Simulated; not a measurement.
# C₃H₇N: one molecule under many settings

How do the results and run time of C₃H₇N respond when the settings are drawn wide?

Program: an electronic-structure code, Gaussian basis. Level of theory: the settings change from run to run. These are calculated values, not measurements.

### 1 The molecule

The geometry comes from an earlier relaxation with PBE0-D4 in a triple-zeta def2 set; it is a stationary point, not always the lowest conformer.

SMILES `NC1CC1`, 11 atoms, charge 0, spin multiplicity 1.

Atoms are counted from 1 here; the program's logs count them from 0.

Bond lengths: N1–C2 1.432 Å, N1–H5 1.012 Å, N1–H6 1.012 Å, C2–C3 1.495 Å, C2–C4 1.495 Å, C2–H7 1.090 Å, C3–C4 1.500 Å, C3–H8 1.083 Å, C3–H9 1.083 Å, C4–H10 1.083 Å, C4–H11 1.083 Å. Angles: C2–N1–H5 111.1°, C2–N1–H6 111.1°, H5–N1–H6 107.7°, N1–C2–C3 116.9°, N1–C2–C4 116.9°, N1–C2–H7 118.3°, C3–C2–C4 60.2°, C3–C2–H7 115.7°, C4–C2–H7 115.7°, C2–C3–C4 59.9°, C2–C3–H8 118.4°, C2–C3–H9 116.3°, C4–C3–H8 118.6°, C4–C3–H9 117.1°, H8–C3–H9 115.4°, C2–C4–C3 59.9°, C2–C4–H10 118.4°, C2–C4–H11 116.3° and more.

Coordinates:

```
N    -1.1355    0.9173   -0.4375
C     0.1696    0.4846   -0.0357
C     0.2364   -0.6410    0.9464
C     0.6014   -0.8733   -0.4894
H    -1.1107    1.3456   -1.3545
H    -1.5085    1.5993    0.2111
H     0.9605    1.2309    0.0445
H     1.0267   -0.6323    1.6864
H    -0.7116   -1.0389    1.2851
H     1.6435   -1.0250   -0.7405
H    -0.1066   -1.4241   -1.0954
```

### 2 SPW92/aug-cc-pVDZ

Set apart from the defaults: multiplicity 3, high accuracy, the search for lower states set to light.

Input file in.yaml:

```yaml
crystal:
  periodic: [false, false, false]
  atoms:
    - {symbol: N, position_ang: [-1.135522, 0.917283, -0.437489]}
    - {symbol: C, position_ang: [0.169602, 0.484596, -0.035747]}
    - {symbol: C, position_ang: [0.236429, -0.640950, 0.946444]}
    - {symbol: C, position_ang: [0.601350, -0.873270, -0.489400]}
    - {symbol: H, position_ang: [-1.110661, 1.345610, -1.354472]}
    - {symbol: H, position_ang: [-1.508495, 1.599295, 0.211119]}
    - {symbol: H, position_ang: [0.960543, 1.230862, 0.044523]}
    - {symbol: H, position_ang: [1.026737, -0.632344, 1.686417]}
    - {symbol: H, position_ang: [-0.711622, -1.038943, 1.285136]}
    - {symbol: H, position_ang: [1.643534, -1.025014, -0.740492]}
    - {symbol: H, position_ang: [-0.106597, -1.424125, -1.095440]}
basis:
  gaussian: {orbitals: aug-cc-pVDZ}
magnetization: {spin_polarized: true, initial_magnetization: 2}
hamiltonian: {xc: {name: SPW92}}
accuracy: high
scf: {lower_state_search: light}
```

The run is started by

```
> dft run in.yaml --threads 2 --pin off --events-out ev --progress --plain --max-ram 4352MiB
```

The log of the run:

```text
Functional definition: SPW92
  name "SPW92"
  cite "Dirac, Proc. Camb. Phil. Soc. 26, 376 (1930) doi:10.1017/S0305004100016108"
  cite "Slater, Phys. Rev. 81, 385 (1951) doi:10.1103/PhysRev.81.385"
  cite "Perdew & Wang, Phys. Rev. B 45, 13244 (1992) doi:10.1103/PhysRevB.45.13244"
  exchange = slater_x
  correlation = pw_c
3032 factors; integrals over basis functions are off by at most 2.9e-9 eV
mean field evaluation 1: about -4640.3721 eV, gradient 6.6e1 eV
mean field evaluation 2: about -4468.2560 eV, gradient 1.5e2 eV
mean field evaluation 4: about -4653.9951 eV, gradient 4.7e1 eV
mean field evaluation 8: about -4666.4336 eV, gradient 5.8e-1 eV
mean field evaluation 16: about -4666.4362 eV, gradient 1.6e-3 eV
mean field evaluation 32: about -4663.6770 eV, gradient 1.3e1 eV
mean field evaluation 64: about -4664.3933 eV, gradient 2.1e0 eV
mean field -4666.43619879 eV, -171.4883672813 hartree, gradient 6.3e-8 eV, S^2 2.001444; 8 other end points of the search recorded, 0 dependent functions left out
reference -4666.43620235 eV, -171.4883674123 hartree; 17, 15 occupied and 138, 140 virtual orbitals, 3032 factors
Total energy: -4666.43620235 eV, -171.4883674123 hartree
```

Wall time 13 s (2 threads of Arm Neoverse V1, shared host); peak memory 0.74 GiB.

⟨S²⟩ 2.001.

### 3 r2SCAN/6-31G*

This run has relativity set to none, high accuracy.

in.yaml: that of step 2 with these lines changed.

```diff
@@ -15,6 +15,5 @@
 basis:
-  gaussian: {orbitals: aug-cc-pVDZ}
-magnetization: {spin_polarized: true, initial_magnetization: 2}
-hamiltonian: {xc: {name: SPW92}}
+  gaussian: {orbitals: "6-31G*"}
+hamiltonian: {xc: {name: r2SCAN}, pseudopotentials: {relativity: none}}
 accuracy: high
-scf: {lower_state_search: light}
+output: {forces: true}
```

Same command.

The log of the run, cut to the lines that bear on the results:

```text
Functional definition: r2SCAN
  name "r2SCAN"
  cite "Furness, Kaplan, Ning, Perdew & Sun, J. Phys. Chem. Lett. 11, 8208 (2020) doi:10.1021/acs.jpclett.0c02405"
  cite "Furness, Kaplan, Ning, Perdew & Sun, J. Phys. Chem. Lett. 11, 9248 (2020) doi:10.1021/acs.jpclett.0c03077"
  parent r2scan
[...]
1823 factors; integrals over basis functions are off by at most 3.4e-9 eV
[...]
mean field -4710.99704783 eV, -173.1259482793 hartree, gradient 3.7e-8 eV, S^2 0.000000; 0 other end points of the search recorded, 0 dependent functions left out
[...]
reference -4710.99704834 eV, -173.1259482981 hartree; 16, 16 occupied and 58, 58 virtual orbitals, 1823 factors
Total energy: -4710.99704834 eV, -173.1259482981 hartree
Atom 0 at    -1.135522     0.917283    -0.437489 Å, force    -0.275230    -0.353262    -0.012726 eV/Å
Atom 1 at     0.169602     0.484596    -0.035747 Å, force    -0.001268     0.311902    -0.050822 eV/Å
Atom 2 at     0.236429    -0.640950     0.946444 Å, force    -0.042922    -0.100863     0.220465 eV/Å
Atom 3 at     0.601350    -0.873270    -0.489400 Å, force     0.057246    -0.164696    -0.173836 eV/Å
Atom 4 at    -1.110661     1.345610    -1.354472 Å, force     0.051311     0.134238    -0.201419 eV/Å
Atom 5 at    -1.508495     1.599295     0.211119 Å, force    -0.038486     0.191342     0.151938 eV/Å
Atom 6 at     0.960543     1.230862     0.044523 Å, force     0.206802     0.140726     0.029768 eV/Å
Atom 7 at     1.026737    -0.632344     1.686417 Å, force     0.130712     0.003028     0.124820 eV/Å
Atom 8 at    -0.711622    -1.038943     1.285136 Å, force    -0.148266    -0.057998     0.046234 eV/Å
Atom 9 at     1.643534    -1.025014    -0.740492 Å, force     0.173609    -0.024307    -0.044015 eV/Å
Atom 10 at    -0.106597    -1.424125    -1.095440 Å, force    -0.113507    -0.080110    -0.090408 eV/Å
Dipole moment:     0.099958     0.262899    -0.017205 e Å
```

It took 7 s on 2 threads of Arm Neoverse V1, shared host.

Largest force 0.448 eV/Å, dipole 1.35 D.

### 4 PBE0/def2-SVP

Set apart from the defaults: unrestricted orbitals, coordinates scaled by 1.05, D3(BJ) with three-body dispersion.

Input file in.yaml:

```yaml
crystal:
  periodic: [false, false, false]
  atoms:
    - {symbol: N, position_ang: [-1.192298, 0.963147, -0.459364]}
    - {symbol: C, position_ang: [0.178082, 0.508826, -0.037534]}
    - {symbol: C, position_ang: [0.248250, -0.672998, 0.993767]}
    - {symbol: C, position_ang: [0.631417, -0.916934, -0.513870]}
    - {symbol: H, position_ang: [-1.166194, 1.412891, -1.422196]}
    - {symbol: H, position_ang: [-1.583919, 1.679260, 0.221675]}
    - {symbol: H, position_ang: [1.008570, 1.292405, 0.046749]}
    - {symbol: H, position_ang: [1.078074, -0.663961, 1.770738]}
    - {symbol: H, position_ang: [-0.747203, -1.090890, 1.349393]}
    - {symbol: H, position_ang: [1.725710, -1.076264, -0.777516]}
    - {symbol: H, position_ang: [-0.111927, -1.495331, -1.150212]}
basis:
  gaussian: {orbitals: def2-SVP}
magnetization: {spin_polarized: true, initial_magnetization: 0}
hamiltonian: {xc: {name: PBE0}, dispersion: d3bjatm}
output: {forces: true}
```

Launched as before.

The log of the run, cut to the lines that bear on the results:

```text
Functional definition: PBE0
  name "PBE0"
  cite "Adamo & Barone, J. Chem. Phys. 110, 6158 (1999) doi:10.1063/1.478522"
  cite "Perdew, Burke & Ernzerhof, Phys. Rev. Lett. 77, 3865 (1996) doi:10.1103/PhysRevLett.77.3865"
  parent pbe
[...]
950 factors; integrals over basis functions are off by at most 1.2e-3 eV
[...]
mean field -4704.72042061 eV, -172.8952864835 hartree, gradient 3.2e-5 eV, S^2 0.000000; 0 other end points of the search recorded, 0 dependent functions left out
[...]
reference -4704.72044682 eV, -172.8952874465 hartree; 16, 16 occupied and 75, 75 virtual orbitals, 950 factors
Total energy: -4704.86848802 eV, -172.9007278602 hartree
Atom 0 at    -1.192298     0.963147    -0.459364 Å, force     1.242294     0.689790     0.203885 eV/Å
Atom 1 at     0.178082     0.508826    -0.037534 Å, force    -0.491653    -0.948710     0.028400 eV/Å
Atom 2 at     0.248250    -0.672998     0.993767 Å, force     0.061729     0.519011    -1.368655 eV/Å
Atom 3 at     0.631417    -0.916934    -0.513870 Å, force    -0.544281     0.904764     1.015646 eV/Å
Atom 4 at    -1.166194     1.412891    -1.422196 Å, force     0.119281    -0.636781     1.647050 eV/Å
Atom 5 at    -1.583919     1.679260     0.221675 Å, force     0.824441    -1.086563    -1.128000 eV/Å
Atom 6 at     1.008570     1.292405     0.046749 Å, force    -0.970940    -0.944783    -0.093907 eV/Å
Atom 7 at     1.078074    -0.663961     1.770738 Å, force    -0.978758     0.021492    -0.972098 eV/Å
Atom 8 at    -0.747203    -1.090890     1.349393 Å, force     1.190474     0.518683    -0.487111 eV/Å
Atom 9 at     1.725710    -1.076264    -0.777516 Å, force    -1.314212     0.235032     0.347851 eV/Å
Atom 10 at    -0.111927    -1.495331    -1.150212 Å, force     0.861626     0.728067     0.806938 eV/Å
Dipole moment:     0.095889     0.250101    -0.016165 e Å
```

It took 2.7 s on 2 threads of Arm Neoverse V1, shared host.

Largest force 1.770 eV/Å, dipole 1.29 D, ⟨S²⟩ 0.000.

### 5 B2PLYP/def2-TZVP

Options: charge -1, multiplicity 2, atoms shaken by 0.03 Å.

Input file in.yaml:

```yaml
crystal:
  periodic: [false, false, false]
  atoms:
    - {symbol: N, position_ang: [-1.155195, 0.933630, -0.443507]}
    - {symbol: C, position_ang: [0.174528, 0.469906, -0.057424]}
    - {symbol: C, position_ang: [0.245694, -0.636929, 0.927833]}
    - {symbol: C, position_ang: [0.609832, -0.845293, -0.527496]}
    - {symbol: H, position_ang: [-1.066710, 1.348936, -1.383208]}
    - {symbol: H, position_ang: [-1.507721, 1.610663, 0.223478]}
    - {symbol: H, position_ang: [0.974711, 1.211903, 0.056374]}
    - {symbol: H, position_ang: [1.043421, -0.583194, 1.708584]}
    - {symbol: H, position_ang: [-0.682008, -1.021029, 1.338148]}
    - {symbol: H, position_ang: [1.599314, -0.986288, -0.719053]}
    - {symbol: H, position_ang: [-0.110568, -1.392464, -1.087168]}
basis:
  gaussian: {orbitals: def2-TZVP}
total_charge: -1
magnetization: {spin_polarized: true, initial_magnetization: 1}
hamiltonian: {xc: {name: B2PLYP}}
output: {forces: true}
```

The command is unchanged.

The log of the run, cut to the lines that bear on the results:

```text
Functional definition: B2PLYP
  name "B2PLYP"
  cite "Grimme, J. Chem. Phys. 124, 034108 (2006) doi:10.1063/1.2148954"
  cite "Becke, Phys. Rev. A 38, 3098 (1988) doi:10.1103/PhysRevA.38.3098"
  cite "Lee, Yang & Parr, Phys. Rev. B 37, 785 (1988) doi:10.1103/PhysRevB.37.785"
[...]
1143 factors; integrals over basis functions are off by at most 1.1e-3 eV
[...]
a density is far from that of the atoms, so the factors are made again for it
1171 factors; integrals over basis functions are off by at most 1.1e-3 eV
[...]
mean field -4702.05310887 eV, -172.7972645850 hartree, gradient 9.0e-6 eV, S^2 0.751157; 7 other end points of the search recorded, 0 dependent functions left out
4 core orbitals not correlated: weight in the atoms' cores, before any rotation towards them, 1.000 or more for the frozen orbitals, at most 0.000 for the correlated occupied ones
[...]
Atom 1 at     0.174528     0.469906    -0.057424 Å, force    -0.982324     0.878058     0.464193 eV/Å
Atom 2 at     0.245694    -0.636929     0.927833 Å, force     0.266640     0.052100     1.158883 eV/Å
Atom 3 at     0.609832    -0.845293    -0.527496 Å, force    -2.412441    -0.134257     0.995164 eV/Å
Atom 4 at    -1.066710     1.348936    -1.383208 Å, force    -0.176233     0.643898    -0.126919 eV/Å
Atom 5 at    -1.507721     1.610663     0.223478 Å, force    -0.087713     0.957430     0.374867 eV/Å
Atom 6 at     0.974711     1.211903     0.056374 Å, force    -0.057493     0.217308    -0.124429 eV/Å
Atom 7 at     1.043421    -0.583194     1.708584 Å, force    -0.212251    -0.044610    -0.686922 eV/Å
Atom 8 at    -0.682008    -1.021029     1.338148 Å, force     0.045008    -0.056027    -0.316042 eV/Å
Atom 9 at     1.599314    -0.986288    -0.719053 Å, force     2.852027    -0.452660    -0.777504 eV/Å
Atom 10 at    -0.110568    -1.392464    -1.087168 Å, force    -0.180760    -0.436465    -0.541889 eV/Å
Dipole moment:     0.368787    -0.884506     0.171042 e Å
```

Wall time 39 s (2 threads of Arm Neoverse V1, shared host); peak memory 0.87 GiB.

Largest force 2.991 eV/Å, ⟨S²⟩ 0.751.

### 6 r2SCAN50/cc-pVTZ-DK

Set apart from the defaults: atoms shaken by 0.08 Å, D4 dispersion.

Input file in.yaml:

```yaml
crystal:
  periodic: [false, false, false]
  atoms:
    - {symbol: N, position_ang: [-1.156938, 0.962997, -0.324457]}
    - {symbol: C, position_ang: [0.139733, 0.435628, 0.066890]}
    - {symbol: C, position_ang: [0.225736, -0.679568, 0.823449]}
    - {symbol: C, position_ang: [0.413090, -0.918097, -0.468681]}
    - {symbol: H, position_ang: [-0.912130, 1.310142, -1.341380]}
    - {symbol: H, position_ang: [-1.674251, 1.643638, 0.194713]}
    - {symbol: H, position_ang: [0.995621, 1.230776, -0.014372]}
    - {symbol: H, position_ang: [1.097144, -0.661083, 1.680607]}
    - {symbol: H, position_ang: [-0.735528, -1.101972, 1.216619]}
    - {symbol: H, position_ang: [1.570279, -0.936753, -0.804329]}
    - {symbol: H, position_ang: [-0.148246, -1.465313, -1.123499]}
basis:
  gaussian: {orbitals: cc-pVTZ-DK}
hamiltonian: {xc: {name: r2SCAN50}, dispersion: d4}
```

Launched as before.

The log of the run, cut to the lines that bear on the results:

```text
Functional definition: r2SCAN50
  name "r2SCAN50"
  cite "Bursch, Neugebauer, Ehlert & Grimme, J. Chem. Phys. 156, 134105 (2022) doi:10.1063/5.0086040"
  cite "Furness, Kaplan, Ning, Perdew & Sun, J. Phys. Chem. Lett. 11, 8208 (2020) doi:10.1021/acs.jpclett.0c02405"
  cite "Furness, Kaplan, Ning, Perdew & Sun, J. Phys. Chem. Lett. 11, 9248 (2020) doi:10.1021/acs.jpclett.0c03077"
  parent r2scan
[...]
1208 factors; their error is unknown
[...]
mean field -4712.03022938 eV, -173.1639170008 hartree, gradient 1.5e-5 eV, S^2 0.000000; 0 other end points of the search recorded, 0 dependent functions left out
reference -4712.03023604 eV, -173.1639172455 hartree; 16, 16 occupied and 202, 202 virtual orbitals, 1208 factors
Total energy: -4712.08180914 eV, -173.1658125222 hartree
Relativity: scalar
```

Run time: 4.8 s. Hardware: 2 threads of Arm Neoverse V1, shared host; peak memory 0.36 GiB.

[end of part 1 of 2]
